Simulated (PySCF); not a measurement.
# Sulfuryl fluoride (SO2F2): core binding energies at several levels of theory, part 2 of 4

PySCF 2.14.0. Atoms count from 0.

### 6 X-ray photoelectron lines: PBE0, X2C

The job: settings as JSON, then the geometry in Å.

```
{"job": {"kind": "xps", "xc": "PBE0"}, "charge": 0, "multiplicity": 1}
O      0.888682    -0.628035    -1.060122
S      0.149425    -0.085218     0.029165
O      0.519555    -0.150889     1.402767
F     -1.338066    -0.587779    -0.101419
F     -0.188644     1.416057    -0.309418
```

Method: delta-SCF UKS PBE0, pcX-2 on the ionised atom, pcseg-1 elsewhere, spin-free X2C.

Output:

```text
ground state, core basis on atom 0 (O), 105 functions
  cycle   1  E = -748.71527213  |g| = 1.17e+00
  cycle   2  E = -748.13390237  |g| = 2.13e+00
  cycle   3  E = -748.95609486  |g| = 2.52e-01
  cycle   4  E = -748.96603225  |g| = 8.22e-02
  cycle   5  E = -748.96706753  |g| = 1.37e-02
  cycle   6  E = -748.96709087  |g| = 8.57e-03
  cycle   7  E = -748.96710335  |g| = 4.01e-04
  E(ground) = -748.96736397 Eh
hole in O 1s of atom 0
  cycle   1  E = -728.31514696  |g| = 2.23e+00
  cycle   2  E = -727.78878118  |g| = 2.25e+00
  cycle   3  E = -728.97203405  |g| = 6.55e-01
  cycle   4  E = -729.02622699  |g| = 5.15e-01
  cycle   5  E = -729.12194071  |g| = 1.20e-01
  cycle   6  E = -729.12644578  |g| = 3.98e-02
  cycle   7  E = -729.12694029  |g| = 7.26e-03
  cycle   8  E = -729.12696247  |g| = 1.18e-03
  cycle   9  E = -729.12696382  |g| = 3.39e-04
  E(ion) = -729.12720932 Eh   <S^2> = 0.7597   hole on atom = 1.000   binding energy = 539.878 eV
ground state, core basis on atom 1 (S), 116 functions
  cycle   1  E = -749.13947193  |g| = 3.23e-01
  cycle   2  E = -749.13263142  |g| = 2.58e-01
  cycle   3  E = -749.13970363  |g| = 1.51e-01
  cycle   4  E = -749.14361237  |g| = 3.29e-02
  cycle   5  E = -749.14379378  |g| = 6.87e-03
  cycle   6  E = -749.14380150  |g| = 1.78e-03
  cycle   7  E = -749.14380093  |g| = 4.81e-04
  E(ground) = -749.14382482 Eh
hole in S 1s of atom 1
  cycle   1  E = -656.69193507  |g| = 5.14e+00
  cycle   2  E = -656.28208262  |g| = 2.73e+00
  cycle   3  E = -656.55087144  |g| = 1.84e+00
  cycle   4  E = -657.78734974  |g| = 3.90e-01
  cycle   5  E = -657.81359037  |g| = 2.82e-01
  cycle   6  E = -657.84182310  |g| = 4.77e-02
  cycle   7  E = -657.84255517  |g| = 4.94e-03
  cycle   8  E = -657.84256326  |g| = 6.03e-04
  cycle   9  E = -657.84256438  |g| = 9.49e-04
  cycle  10  E = -657.84256424  |g| = 1.75e-04
  E(ion) = -657.84258774 Eh   <S^2> = 0.7518   hole on atom = 1.000   binding energy = 2484.433 eV
hole in S 2p of atom 1
  cycle   1  E = -742.21330526  |g| = 1.54e+00
  cycle   2  E = -741.66142973  |g| = 1.84e+00
  cycle   3  E = -742.44956309  |g| = 6.63e-01
  cycle   4  E = -742.59471354  |g| = 1.69e-01
  cycle   5  E = -742.60097413  |g| = 1.10e-01
  cycle   6  E = -742.60509726  |g| = 1.16e-02
  cycle   7  E = -742.60514765  |g| = 9.21e-04
  cycle   8  E = -742.60514859  |g| = 6.27e-04
  cycle   9  E = -742.60514873  |g| = 6.71e-04
  cycle  10  E = -742.60514887  |g| = 9.24e-05
  E(ion) = -742.60516723 Eh   <S^2> = 0.7524   hole on atom = 1.002   binding energy = 177.926 eV
  2p3/2 = 177.607 eV   2p1/2 = 178.834 eV
ground state, core basis on atom 3 (F), 105 functions
  cycle   1  E = -748.98672904  |g| = 1.20e-01
  cycle   2  E = -748.98579828  |g| = 9.53e-02
  cycle   3  E = -748.98663473  |g| = 6.22e-02
  cycle   4  E = -748.98727104  |g| = 6.78e-03
  cycle   5  E = -748.98727811  |g| = 1.92e-03
  cycle   6  E = -748.98727865  |g| = 1.92e-04
  E(ground) = -748.98788225 Eh
hole in F 1s of atom 3
  cycle   1  E = -722.56474040  |g| = 2.60e+00
  cycle   2  E = -722.45880989  |g| = 2.17e+00
  cycle   3  E = -723.32985094  |g| = 6.37e-01
  cycle   4  E = -723.38815919  |g| = 4.87e-01
  cycle   5  E = -723.47413323  |g| = 7.17e-02
  cycle   6  E = -723.47562357  |g| = 2.83e-02
  cycle   7  E = -723.47588508  |g| = 3.47e-03
  cycle   8  E = -723.47589025  |g| = 1.11e-03
  cycle   9  E = -723.47588985  |g| = 1.28e-03
  cycle  10  E = -723.47589038  |g| = 2.31e-04
  E(ion) = -723.47673271 Eh   <S^2> = 0.7566   hole on atom = 1.000   binding energy = 694.194 eV
```

Wall time 7.6 s (1 thread of Intel Xeon 6975P-C, shared host); peak memory 0.42 GiB.

Binding energies by hole, beside the orbital energy of the ground state; the difference holds orbital relaxation and, for a density functional, its self-interaction error:

| hole | stands for | environment | ΔSCF (eV; 2p as the shell's mean) | −ε (eV) | ⟨S²⟩ | measured (eV) |
| --- | --- | --- | --- | --- | --- | --- |
| O1s on O0 | O0, O2 | S=O oxygen | 539.88 | 525.1 | 0.760 | 540.30 |
| S1s on S1 | S1 | sulfonyl sulfur | 2484.43 | 2438.4 | 0.752 | – |
| S2p on S1 | S1 | sulfonyl sulfur | 178.02 | 169.3 | 0.752 | – |
| F1s on F3 | F3, F4 | fluorine bonded to S | 694.19 | 677.2 | 0.757 | 695.40 |

Measured: gas; Avanzino, Jolly, Lazarus, Perry, Rietz, Schaaf, An X-ray photoelectron spectroscopic study of some isoelectronic compounds, LBL-3502 (Inorg. Chem. 1975).

Each hole run stands for the others of its class of like atoms.

With the spin-orbit splitting: S1 2p3/2 177.61, 2p1/2 178.83 eV. The table gives each 2p level as the mean over the whole 2p shell (two parts 2p3/2, one part 2p1/2), which differs a little from the single hole in the log.

### 7 Core-electron binding energies: PBE, X2C

Settings changed since step 6:

```diff
@@ -1,2 +1,2 @@
-{"job": {"kind": "xps", "xc": "PBE0"}, "charge": 0, "multiplicity": 1}
+{"job": {"kind": "xps", "xc": "PBE"}, "charge": 0, "multiplicity": 1}
 O      0.888682    -0.628035    -1.060122
```

Level: delta-SCF UKS PBE, pcX-2 on the ionised atom, pcseg-1 elsewhere, spin-free X2C.

Output:

```text
ground state, core basis on atom 0 (O), 105 functions
  cycle   1  E = -748.66932752  |g| = 1.28e+00
  cycle   2  E = -746.97757652  |g| = 3.19e+00
  cycle   3  E = -748.91514549  |g| = 5.58e-01
  cycle   4  E = -748.96345278  |g| = 2.00e-01
  cycle   5  E = -748.96920479  |g| = 6.50e-02
  cycle   6  E = -748.96971490  |g| = 3.87e-02
  cycle   7  E = -748.97000381  |g| = 5.38e-03
  cycle   8  E = -748.97001020  |g| = 5.54e-04
  cycle   9  E = -748.97001044  |g| = 2.33e-04
  E(ground) = -748.97037037 Eh
hole in O 1s of atom 0
  cycle   1  E = -728.33406423  |g| = 2.25e+00
  cycle   2  E = -726.91482972  |g| = 2.78e+00
  cycle   3  E = -728.69266812  |g| = 1.08e+00
  cycle   4  E = -728.84554888  |g| = 8.88e-01
  cycle   5  E = -729.10464955  |g| = 3.43e-01
  cycle   6  E = -729.14137093  |g| = 1.29e-01
  cycle   7  E = -729.14662533  |g| = 2.97e-02
  cycle   8  E = -729.14694283  |g| = 7.21e-03
  cycle   9  E = -729.14696292  |g| = 1.38e-03
  cycle  10  E = -729.14696328  |g| = 7.59e-04
  cycle  11  E = -729.14696300  |g| = 6.17e-05
  E(ion) = -729.14729965 Eh   <S^2> = 0.7579   hole on atom = 1.000   binding energy = 539.413 eV
ground state, core basis on atom 1 (S), 116 functions
  cycle   1  E = -749.14083978  |g| = 4.06e-01
  cycle   2  E = -749.11961774  |g| = 3.97e-01
  cycle   3  E = -749.13116085  |g| = 2.93e-01
  cycle   4  E = -749.14505293  |g| = 9.90e-02
  cycle   5  E = -749.14678721  |g| = 1.77e-02
  cycle   6  E = -749.14682102  |g| = 9.87e-03
  cycle   7  E = -749.14683890  |g| = 2.01e-03
  cycle   8  E = -749.14683781  |g| = 3.80e-04
  E(ground) = -749.14689300 Eh
hole in S 1s of atom 1
  cycle   1  E = -656.76327842  |g| = 5.18e+00
  cycle   2  E = -655.30093102  |g| = 3.43e+00
  cycle   3  E = -655.34787506  |g| = 2.50e+00
  cycle   4  E = -657.77471670  |g| = 6.45e-01
  cycle   5  E = -657.73765975  |g| = 7.11e-01
  cycle   6  E = -657.91525531  |g| = 1.70e-01
  cycle   7  E = -657.92494405  |g| = 2.82e-02
  cycle   8  E = -657.92518899  |g| = 5.07e-03
  cycle   9  E = -657.92518983  |g| = 4.69e-03
  cycle  10  E = -657.92519777  |g| = 6.53e-04
  cycle  11  E = -657.92519854  |g| = 5.62e-04
  cycle  12  E = -657.92519873  |g| = 5.29e-05
  E(ion) = -657.92525028 Eh   <S^2> = 0.7513   hole on atom = 1.000   binding energy = 2482.267 eV
hole in S 2p of atom 1
  cycle   1  E = -742.25238410  |g| = 1.56e+00
  cycle   2  E = -740.97436866  |g| = 2.42e+00
  cycle   3  E = -742.32803464  |g| = 9.34e-01
  cycle   4  E = -742.59674418  |g| = 3.71e-01
  cycle   5  E = -742.62694663  |g| = 2.46e-01
  cycle   6  E = -742.64778380  |g| = 2.85e-02
  cycle   7  E = -742.64809350  |g| = 3.49e-03
  cycle   8  E = -742.64808979  |g| = 4.16e-03
  cycle   9  E = -742.64809594  |g| = 5.40e-04
  cycle  10  E = -742.64809753  |g| = 2.29e-04
  E(ion) = -742.64814260 Eh   <S^2> = 0.7514   hole on atom = 1.001   binding energy = 176.840 eV
  2p3/2 = 176.520 eV   2p1/2 = 177.757 eV
ground state, core basis on atom 3 (F), 105 functions
  cycle   1  E = -748.98903973  |g| = 1.52e-01
  cycle   2  E = -748.98488201  |g| = 1.72e-01
  cycle   3  E = -748.98771071  |g| = 1.14e-01
  cycle   4  E = -748.98988502  |g| = 1.98e-02
  cycle   5  E = -748.98994513  |g| = 5.54e-03
  cycle   6  E = -748.98995270  |g| = 8.34e-04
  cycle   7  E = -748.98995218  |g| = 5.37e-04
  cycle   8  E = -748.98995241  |g| = 1.45e-04
  E(ground) = -748.99077331 Eh
hole in F 1s of atom 3
  cycle   1  E = -722.58288325  |g| = 2.62e+00
  cycle   2  E = -721.91383254  |g| = 2.59e+00
  cycle   3  E = -723.08019767  |g| = 1.04e+00
  cycle   4  E = -723.25984403  |g| = 7.95e-01
  cycle   5  E = -723.47953268  |g| = 2.20e-01
  cycle   6  E = -723.49407154  |g| = 8.54e-02
  cycle   7  E = -723.49646631  |g| = 1.40e-02
  cycle   8  E = -723.49651782  |g| = 8.88e-03
  cycle   9  E = -723.49654754  |g| = 2.71e-03
  cycle  10  E = -723.49654968  |g| = 2.51e-04
  E(ion) = -723.49768380 Eh   <S^2> = 0.7551   hole on atom = 1.000   binding energy = 693.702 eV
```

It took 4.1 s on 1 thread of Intel Xeon 6975P-C, shared host; peak memory 0.42 GiB.

The holes in one table. −ε is the ground-state orbital energy:

| hole | stands for | environment | ΔSCF (eV; 2p as the shell's mean) | −ε (eV) | ⟨S²⟩ | measured (eV) |
| --- | --- | --- | --- | --- | --- | --- |
| O1s on O0 | O0, O2 | S=O oxygen | 539.41 | 512.5 | 0.758 | 540.30 |
| S1s on S1 | S1 | sulfonyl sulfur | 2482.27 | 2410.9 | 0.751 | – |
| S2p on S1 | S1 | sulfonyl sulfur | 176.93 | 161.9 | 0.751 | – |
| F1s on F3 | F3, F4 | fluorine bonded to S | 693.70 | 662.9 | 0.755 | 695.40 |

Measured: gas; Avanzino, Jolly, Lazarus, Perry, Rietz, Schaaf, An X-ray photoelectron spectroscopic study of some isoelectronic compounds, LBL-3502 (Inorg. Chem. 1975).

Each hole run stands for the others of its class of like atoms.

With the spin-orbit splitting: S1 2p3/2 176.52, 2p1/2 177.76 eV. The table gives each 2p level as the mean over the whole 2p shell (two parts 2p3/2, one part 2p1/2), which differs a little from the single hole in the log.

### 8 Core holes by ΔSCF: TPSS, X2C

Settings changed since step 7:

```diff
@@ -1,2 +1,2 @@
-{"job": {"kind": "xps", "xc": "PBE"}, "charge": 0, "multiplicity": 1}
+{"job": {"kind": "xps", "xc": "TPSS"}, "charge": 0, "multiplicity": 1}
 O      0.888682    -0.628035    -1.060122
```

Method: delta-SCF UKS TPSS, pcX-2 on the ionised atom, pcseg-1 elsewhere, spin-free X2C.

Output:

```text
ground state, core basis on atom 0 (O), 105 functions
  cycle   1  E = -749.20500574  |g| = 1.30e+00
  cycle   2  E = -747.67704094  |g| = 3.07e+00
  cycle   3  E = -749.46161621  |g| = 5.23e-01
  cycle   4  E = -749.50438105  |g| = 1.90e-01
  cycle   5  E = -749.50975754  |g| = 5.57e-02
  cycle   6  E = -749.51009732  |g| = 3.57e-02
  cycle   7  E = -749.51034449  |g| = 4.69e-03
  cycle   8  E = -749.51034868  |g| = 4.76e-04
  E(ground) = -749.51091784 Eh
hole in O 1s of atom 0
  cycle   1  E = -728.84133816  |g| = 2.25e+00
  cycle   2  E = -727.58542328  |g| = 2.70e+00
  cycle   3  E = -729.24826596  |g| = 1.02e+00
  cycle   4  E = -729.37001076  |g| = 8.58e-01
  cycle   5  E = -729.62020622  |g| = 3.08e-01
  cycle   6  E = -729.65014217  |g| = 1.16e-01
  cycle   7  E = -729.65445044  |g| = 2.55e-02
  cycle   8  E = -729.65468651  |g| = 5.72e-03
  cycle   9  E = -729.65469996  |g| = 1.05e-03
  cycle  10  E = -729.65469889  |g| = 6.59e-04
  cycle  11  E = -729.65469927  |g| = 9.04e-05
  E(ion) = -729.65526212 Eh   <S^2> = 0.7584   hole on atom = 1.000   binding energy = 540.300 eV
ground state, core basis on atom 1 (S), 116 functions
  cycle   1  E = -749.67800174  |g| = 1.90e+00
  cycle   2  E = -749.65851780  |g| = 3.81e-01
  cycle   3  E = -749.53978756  |g| = 8.92e-01
  cycle   4  E = -749.68101170  |g| = 1.23e-01
  cycle   5  E = -749.68374657  |g| = 2.21e-02
  cycle   6  E = -749.68376999  |g| = 1.81e-02
  cycle   7  E = -749.68383142  |g| = 3.38e-03
  cycle   8  E = -749.68383432  |g| = 5.98e-04
  cycle   9  E = -749.68383293  |g| = 7.69e-05
  E(ground) = -749.68394170 Eh
hole in S 1s of atom 1
  cycle   1  E = -657.19979141  |g| = 5.16e+00
  cycle   2  E = -655.91628906  |g| = 3.31e+00
  cycle   3  E = -655.94852006  |g| = 2.42e+00
  cycle   4  E = -658.22768812  |g| = 6.02e-01
  cycle   5  E = -658.20378547  |g| = 6.48e-01
  cycle   6  E = -658.35405265  |g| = 1.40e-01
  cycle   7  E = -658.36064854  |g| = 2.19e-02
  cycle   8  E = -658.36079947  |g| = 4.05e-03
  cycle   9  E = -658.36079562  |g| = 4.66e-03
  cycle  10  E = -658.36080475  |g| = 3.72e-04
  E(ion) = -658.36091804 Eh   <S^2> = 0.7515   hole on atom = 1.000   binding energy = 2485.026 eV
hole in S 2p of atom 1
  cycle   1  E = -742.78123475  |g| = 1.56e+00
  cycle   2  E = -741.62292104  |g| = 2.33e+00
  cycle   3  E = -742.87645746  |g| = 9.05e-01
  cycle   4  E = -743.13459629  |g| = 3.40e-01
  cycle   5  E = -743.16014080  |g| = 2.25e-01
  cycle   6  E = -743.17786027  |g| = 2.45e-02
  cycle   7  E = -743.17808806  |g| = 2.81e-03
  cycle   8  E = -743.17808595  |g| = 2.87e-03
  cycle   9  E = -743.17808873  |g| = 6.33e-04
  cycle  10  E = -743.17808979  |g| = 1.47e-04
  E(ion) = -743.17820304 Eh   <S^2> = 0.7516   hole on atom = 1.001   binding energy = 177.030 eV
  2p3/2 = 176.711 eV   2p1/2 = 177.945 eV
ground state, core basis on atom 3 (F), 105 functions
  cycle   1  E = -749.52890502  |g| = 8.68e-01
  cycle   2  E = -749.52517613  |g| = 1.66e-01
  cycle   3  E = -749.50283778  |g| = 3.96e-01
  cycle   4  E = -749.52971638  |g| = 2.39e-02
  cycle   5  E = -749.52981103  |g| = 4.97e-03
  cycle   6  E = -749.52981582  |g| = 1.14e-03
  cycle   7  E = -749.52981544  |g| = 3.39e-04
  E(ground) = -749.53085899 Eh
hole in F 1s of atom 3
  cycle   1  E = -723.08621116  |g| = 2.61e+00
  cycle   2  E = -722.52496019  |g| = 2.52e+00
  cycle   3  E = -723.62765011  |g| = 9.79e-01
  cycle   4  E = -723.77594543  |g| = 7.67e-01
  cycle   5  E = -723.98478727  |g| = 1.95e-01
  cycle   6  E = -723.99619118  |g| = 7.66e-02
  cycle   7  E = -723.99813622  |g| = 1.21e-02
  cycle   8  E = -723.99817621  |g| = 7.73e-03
  cycle   9  E = -723.99819692  |g| = 2.31e-03
  cycle  10  E = -723.99819896  |g| = 1.85e-04
  E(ion) = -723.99968595 Eh   <S^2> = 0.7556   hole on atom = 1.000   binding energy = 694.739 eV
```

Run time: 6 s. Hardware: 1 thread of Intel Xeon 6975P-C, shared host; peak memory 0.42 GiB.

The holes in one table. −ε is the ground-state orbital energy:

| hole | stands for | environment | ΔSCF (eV; 2p as the shell's mean) | −ε (eV) | ⟨S²⟩ | measured (eV) |
| --- | --- | --- | --- | --- | --- | --- |
| O1s on O0 | O0, O2 | S=O oxygen | 540.30 | 516.1 | 0.758 | 540.30 |
| S1s on S1 | S1 | sulfonyl sulfur | 2485.03 | 2419.5 | 0.752 | – |
| S2p on S1 | S1 | sulfonyl sulfur | 177.12 | 162.8 | 0.752 | – |
| F1s on F3 | F3, F4 | fluorine bonded to S | 694.74 | 667.0 | 0.756 | 695.40 |

Measured: gas; Avanzino, Jolly, Lazarus, Perry, Rietz, Schaaf, An X-ray photoelectron spectroscopic study of some isoelectronic compounds, LBL-3502 (Inorg. Chem. 1975).

Each hole run stands for the others of its class of like atoms.

With the spin-orbit splitting: S1 2p3/2 176.71, 2p1/2 177.95 eV. The table gives each 2p level as the mean over the whole 2p shell (two parts 2p3/2, one part 2p1/2), which differs a little from the single hole in the log.

### 9 Core-electron binding energies: HF, X2C

Settings changed since step 8:

```diff
@@ -1,2 +1,2 @@
-{"job": {"kind": "xps", "xc": "TPSS"}, "charge": 0, "multiplicity": 1}
+{"job": {"kind": "xps", "xc": "HF"}, "charge": 0, "multiplicity": 1}
 O      0.888682    -0.628035    -1.060122
```

Level: delta-SCF UKS HF, pcX-2 on the ionised atom, pcseg-1 elsewhere, spin-free X2C.

Output:

```text
ground state, core basis on atom 0 (O), 105 functions
  cycle   1  E = -746.96515064  |g| = 1.06e+00
  cycle   2  E = -747.08716445  |g| = 7.28e-01
  cycle   3  E = -747.18093366  |g| = 7.90e-02
  cycle   4  E = -747.18213746  |g| = 2.42e-02
  cycle   5  E = -747.18231312  |g| = 8.98e-03
  cycle   6  E = -747.18233283  |g| = 2.09e-03
  cycle   7  E = -747.18233549  |g| = 3.98e-04
  E(ground) = -747.18233549 Eh
hole in O 1s of atom 0
  cycle   1  E = -726.52195946  |g| = 2.20e+00
  cycle   2  E = -727.00165880  |g| = 1.21e+00
  cycle   3  E = -727.32268741  |g| = 1.39e-01
  cycle   4  E = -727.32798581  |g| = 5.25e-02
  cycle   5  E = -727.32909014  |g| = 1.83e-02
  cycle   6  E = -727.32936885  |g| = 8.27e-03
  cycle   7  E = -727.32945032  |g| = 3.66e-03
  cycle   8  E = -727.32946933  |g| = 1.99e-03
  cycle   9  E = -727.32947620  |g| = 1.06e-03
  cycle  10  E = -727.32947939  |g| = 5.33e-04
  cycle  11  E = -727.32948035  |g| = 2.06e-04
  E(ion) = -727.32948035 Eh   <S^2> = 0.7718   hole on atom = 1.000   binding energy = 540.224 eV
ground state, core basis on atom 1 (S), 116 functions
  cycle   1  E = -747.35776299  |g| = 1.47e-01
  cycle   2  E = -747.35956022  |g| = 7.11e-02
  cycle   3  E = -747.36029028  |g| = 1.99e-02
  cycle   4  E = -747.36037377  |g| = 3.47e-03
  cycle   5  E = -747.36037858  |g| = 1.47e-03
  cycle   6  E = -747.36037940  |g| = 5.11e-04
  cycle   7  E = -747.36037949  |g| = 1.20e-04
  E(ground) = -747.36037949 Eh
hole in S 1s of atom 1
  cycle   1  E = -654.73114261  |g| = 5.05e+00
  cycle   2  E = -655.51327714  |g| = 1.39e+00
  cycle   3  E = -655.74698585  |g| = 5.51e-01
  cycle   4  E = -655.84640996  |g| = 8.78e-02
  cycle   5  E = -655.84942244  |g| = 2.14e-02
  cycle   6  E = -655.84965053  |g| = 8.66e-03
  cycle   7  E = -655.84973734  |g| = 3.35e-03
  cycle   8  E = -655.84975368  |g| = 1.26e-03
  cycle   9  E = -655.84975650  |g| = 6.72e-04
  cycle  10  E = -655.84975763  |g| = 1.97e-04
  E(ion) = -655.84975763 Eh   <S^2> = 0.7545   hole on atom = 1.000   binding energy = 2490.131 eV
hole in S 2p of atom 1
  cycle   1  E = -740.37808938  |g| = 1.52e+00
  cycle   2  E = -740.57521166  |g| = 8.34e-01
  cycle   3  E = -740.74146676  |g| = 2.23e-01
  cycle   4  E = -740.75818104  |g| = 3.13e-02
  cycle   5  E = -740.75876983  |g| = 1.55e-02
  cycle   6  E = -740.75891866  |g| = 6.81e-03
  cycle   7  E = -740.75898956  |g| = 3.13e-03
  cycle   8  E = -740.75900903  |g| = 1.83e-03
  cycle   9  E = -740.75901962  |g| = 9.94e-04
  cycle  10  E = -740.75902345  |g| = 5.29e-04
  cycle  11  E = -740.75902449  |g| = 2.77e-04
  E(ion) = -740.75902449 Eh   <S^2> = 0.7597   hole on atom = 1.002   binding energy = 179.632 eV
  2p3/2 = 179.283 eV   2p1/2 = 180.475 eV
ground state, core basis on atom 3 (F), 105 functions
  cycle   1  E = -747.20366394  |g| = 5.16e-02
  cycle   2  E = -747.20402760  |g| = 1.88e-02
  cycle   3  E = -747.20408761  |g| = 8.74e-03
  cycle   4  E = -747.20410501  |g| = 1.98e-03
  cycle   5  E = -747.20410704  |g| = 6.33e-04
  cycle   6  E = -747.20410720  |g| = 2.35e-04
  E(ground) = -747.20410720 Eh
hole in F 1s of atom 3
  cycle   1  E = -720.76819597  |g| = 2.56e+00
  cycle   2  E = -721.40737989  |g| = 1.23e+00
  cycle   3  E = -721.66442143  |g| = 1.28e-01
  cycle   4  E = -721.66822582  |g| = 6.98e-02
  cycle   5  E = -721.67001593  |g| = 1.50e-02
  cycle   6  E = -721.67022554  |g| = 6.02e-03
  cycle   7  E = -721.67026622  |g| = 3.23e-03
  cycle   8  E = -721.67028227  |g| = 1.97e-03
  cycle   9  E = -721.67029358  |g| = 1.20e-03
  cycle  10  E = -721.67029974  |g| = 4.67e-04
  E(ion) = -721.67029974 Eh   <S^2> = 0.7654   hole on atom = 1.000   binding energy = 694.810 eV
```

Run time: 4.9 s. Hardware: 1 thread of Intel Xeon 6975P-C, shared host; peak memory 0.42 GiB.

The holes in one table. −ε is the ground-state orbital energy:

| hole | stands for | environment | ΔSCF (eV; 2p as the shell's mean) | −ε (eV) | ⟨S²⟩ | measured (eV) |
| --- | --- | --- | --- | --- | --- | --- |
| O1s on O0 | O0, O2 | S=O oxygen | 540.22 | 562.2 | 0.772 | 540.30 |
| S1s on S1 | S1 | sulfonyl sulfur | 2490.13 | 2520.6 | 0.754 | – |
| S2p on S1 | S1 | sulfonyl sulfur | 179.68 | 190.0 | 0.760 | – |
| F1s on F3 | F3, F4 | fluorine bonded to S | 694.81 | 719.4 | 0.765 | 695.40 |

Measured: gas; Avanzino, Jolly, Lazarus, Perry, Rietz, Schaaf, An X-ray photoelectron spectroscopic study of some isoelectronic compounds, LBL-3502 (Inorg. Chem. 1975).

Each hole run stands for the others of its class of like atoms.

With the spin-orbit splitting: S1 2p3/2 179.28, 2p1/2 180.47 eV. The table gives each 2p level as the mean over the whole 2p shell (two parts 2p3/2, one part 2p1/2), which differs a little from the single hole in the log.

[end of part 2 of 4]
